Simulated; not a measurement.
**SiPNH+ (quintet): inputs that go wrong**

4 inputs are run for SiPNH+ (quintet) as typed; the log has to tell whether the result can be used and what must change.

Computed with an electronic-structure code, Gaussian basis. Level: the settings change from run to run.

21 further runs of the same task are left out: 1 for a known fault of the program, 8 that didn't finish, 12 set aside as unsound or not needed. Runs told in other sessions of the task aren't counted.

## Step 1: What is computed

The geometry is a PBE0/def2-TZVP stationary point (not a proven minimum) of the parent state, kept for this charge and spin.

4 atoms, charge 1, spin multiplicity 5.

Atoms are counted from 1 here; the program's logs count them from 0.

Bond lengths: N1–Si2 1.708 Å, Si2–P3 2.170 Å, P3–H4 1.425 Å. Angles: N1–Si2–P3 108.7°, Si2–P3–H4 93.3°.

## Step 2: Attempt 1

The input, in.yaml:

```yaml
crystal:
  periodic: [false, false, false]
  atoms:
    - {symbol: N, position_ang: [0.000000, -0.685331, 1.792532]}
    - {symbol: Si, position_ang: [0.000000, 0.589517, 0.656379]}
    - {symbol: P, position_ang: [0.000000, -0.257823, -1.341581]}
    - {symbol: H, position_ang: [0.000000, 1.019996, -1.972718]}
basis:
  gaussian: {orbitals: cc-pVDZ, point_charges: [{charge: 0.50, position_ang: [2.652, -1.000, 0.272]}]}
total_charge: 1
magnetization: {spin_polarized: false, initial_magnetization: 4}
correlation: {active_space: {ras: {orbitals: [5, 4, 35], electrons: 15, max_holes: 2, max_particles: 2}, fixed_orbitals: true}}
output: {forces: true}
```

Started as:

```bash
$ dft run in.yaml --threads 1 --pin off --events-out ev --progress --plain --max-ram 2393MiB
```

The program printed:

```text
Functional definition: HF
  name "HF"
  cite "Fock, Z. Phys. 61, 126 (1930) doi:10.1007/BF01340294"
  parent pbe
  exchange = exact_x
  correlation = 0
559 factors; integrals over basis functions are off by at most 8.0e-4 eV
mean field evaluation 1: about -18606.1723 eV, gradient 4.5e1 eV
mean field evaluation 2: about -18606.2475 eV, gradient 4.5e1 eV
mean field evaluation 4: about -18613.0571 eV, gradient 2.1e1 eV
mean field evaluation 8: about -18616.5124 eV, gradient 3.8e0 eV
mean field evaluation 16: about -18617.1619 eV, gradient 2.9e0 eV
mean field evaluation 32: about -18617.8045 eV, gradient 1.7e0 eV
mean field evaluation 64: about -18617.9666 eV, gradient 5.1e-1 eV
mean field evaluation 96: about -18616.8163 eV, gradient 8.0e0 eV
mean field evaluation 128: about -18617.9630 eV, gradient 8.2e-1 eV
mean field -18617.97475414 eV, -684.1979524983 hartree, gradient 1.9e-6 eV, S^2 6.000000; 11 other end points of the search recorded, 0 dependent functions left out
reference -18617.97475414 eV, -684.1979524983 hartree; 20, 16 occupied and 35, 39 virtual orbitals, 559 factors
Error: 15 electrons in 44 orbitals form no window around the highest filled level of the reference
```

Run time: 1.7 s. Hardware: 1 thread of Arm Neoverse V2, shared host.

**Diagnosis.** The run stopped with an error. The electron count of the restricted space is wrong. Cure: count the correlated electrons again.

## Step 3: Attempt 2

The input, in.yaml:

```yaml
crystal:
  periodic: [false, false, false]
  atoms:
    - {symbol: N, position_ang: [0.000000, -0.685331, 1.792532]}
    - {symbol: Si, position_ang: [0.000000, 0.589517, 0.656379]}
    - {symbol: P, position_ang: [0.000000, -0.257823, -1.341581]}
    - {symbol: H, position_ang: [0.000000, 1.019996, -1.972718]}
basis:
  gaussian: {orbitals: cc-pVDZ}
total_charge: 1
magnetization: {spin_polarized: false, initial_magnetization: 4}
correlation: {active_space: {window: {electrons: 6, orbitals: 6}, states: [{multiplicity: 5, weights: [0]}]}}
scf: {lower_state_search: light}
```

Same command.

The program printed:

```text
Error: set 0 asks for 1 states and needs as many positive weights; it has [0.0]
```

Run time: 0.03 s. Hardware: 1 thread of Arm Neoverse V2, shared host.

What is wrong: The run was refused. The list of states asked for (weights, spin or count) can't be met. Fix: mend what the message names.

## Step 4: Attempt 3

The input, in.yaml:

```yaml
crystal:
  periodic: [false, false, false]
  atoms:
    - {symbol: N, position_ang: [0.000000, -0.685331, 1.792532]}
    - {symbol: Si, position_ang: [0.000000, 0.589517, 0.656379]}
    - {symbol: P, position_ang: [0.000000, -0.257823, -1.341581]}
    - {symbol: H, position_ang: [0.000000, 1.019996, -1.972718]}
basis:
  gaussian: {orbitals: cc-pVDZ}
total_charge: 1
magnetization: {spin_polarized: false, initial_magnetization: 4}
correlation: {active_space: {window: {electrons: 6, orbitals: 6}, places: [1, 2]}}
```

The command is unchanged.

The program printed:

```text
Error: invalid value for `correlation.active_space`: name one of window, places and ras
```

Wall time 0.03 s (1 thread of Arm Neoverse V2, shared host).

Diagnosis: The run was refused. The active space is defined twice. Cure: keep one definition.

## Step 5: Attempt 4

The input, in.yaml:

```yaml
crystal:
  periodic: [false, false, false]
  atoms:
    - {symbol: N, position_ang: [0.000000, -0.685331, 1.792532]}
    - {symbol: Si, position_ang: [0.000000, 0.589517, 0.656379]}
    - {symbol: P, position_ang: [0.000000, -0.257823, -1.341581]}
    - {symbol: H, position_ang: [0.000000, 1.019996, -1.972718]}
basis:
  gaussian: {orbitals: 6-31G}
total_charge: 1
magnetization: {spin_polarized: false, initial_magnetization: 4}
correlation: {method: sc_nevpt2, electrons: outside_noble_gas, active_space: {window: {electrons: 6, orbitals: 6}, states: [{multiplicity: 5, irrep: E1u, weights: [1]}]}}
```

Launched as before.

The program printed:

```text
Functional definition: HF
  name "HF"
  cite "Fock, Z. Phys. 61, 126 (1930) doi:10.1007/BF01340294"
  parent pbe
  exchange = exact_x
  correlation = 0
the irreps are read with x along [0.000, 1.000, 0.000], y along [0.000, 0.000, 1.000] and z along [1.000, 0.000, 0.000] of the geometry given
799 factors; integrals over basis functions are off by at most 1.8e-7 eV
mean field evaluation 1: about -18604.3032 eV, gradient 4.6e1 eV
mean field evaluation 2: about -18604.4152 eV, gradient 4.6e1 eV
mean field evaluation 4: about -18611.1644 eV, gradient 2.4e1 eV
mean field evaluation 8: about -18615.0801 eV, gradient 3.6e0 eV
mean field evaluation 16: about -18615.4645 eV, gradient 9.6e-2 eV
mean field evaluation 32: about -18616.2973 eV, gradient 5.3e-1 eV
mean field evaluation 64: about -18614.7387 eV, gradient 9.7e-1 eV
mean field evaluation 96: about -18615.4655 eV, gradient 1.4e-4 eV
mean field evaluation 128: about -18612.1233 eV, gradient 1.8e1 eV
mean field evaluation 160: about -18615.4654 eV, gradient 6.5e-3 eV
mean field evaluation 192: about -18613.0105 eV, gradient 4.3e0 eV
mean field evaluation 224: about -18616.0572 eV, gradient 2.5e0 eV
mean field evaluation 256: about -18615.4655 eV, gradient 8.2e-5 eV
mean field -18616.30812719 eV, -684.1367050874 hartree, gradient 1.9e-6 eV, S^2 6.000000; 14 other end points of the search recorded, 0 dependent functions left out
reference -18616.30812719 eV, -684.1367050874 hartree; 20, 16 occupied and 17, 21 virtual orbitals, 799 factors
Error: the irrep E1u is not accepted for these orbitals, which take A', A'', or 1 to 2
```

Run time: 2.1 s. Hardware: 1 thread of Arm Neoverse V2, shared host.

Diagnosis: The run stopped with an error. The symmetry label isn't among those of the (sub)group in which the program labels its orbitals. Cure: name an irrep that the log lists.

## Step 6: How the runs ended

| attempt | level | ended | cause | time |
| --- | --- | --- | --- | --- |
| 1 | CISD/cc-pVDZ | stopped by an error | the electron count of the restricted space is wrong | 1.7 s |
| 2 | CASSCF(6,6)/cc-pVDZ | refused | the list of states asked for (weights, spin or count) can't be met | 0.03 s |
| 3 | CASSCF(6,6)/cc-pVDZ | refused | the active space is defined twice | 0.03 s |
| 4 | NEVPT2(6,6)/6-31G | stopped by an error | the symmetry label isn't among those of the (sub)group in which the program labels its orbitals | 2.1 s |

2 stopped by an error, 2 refused.
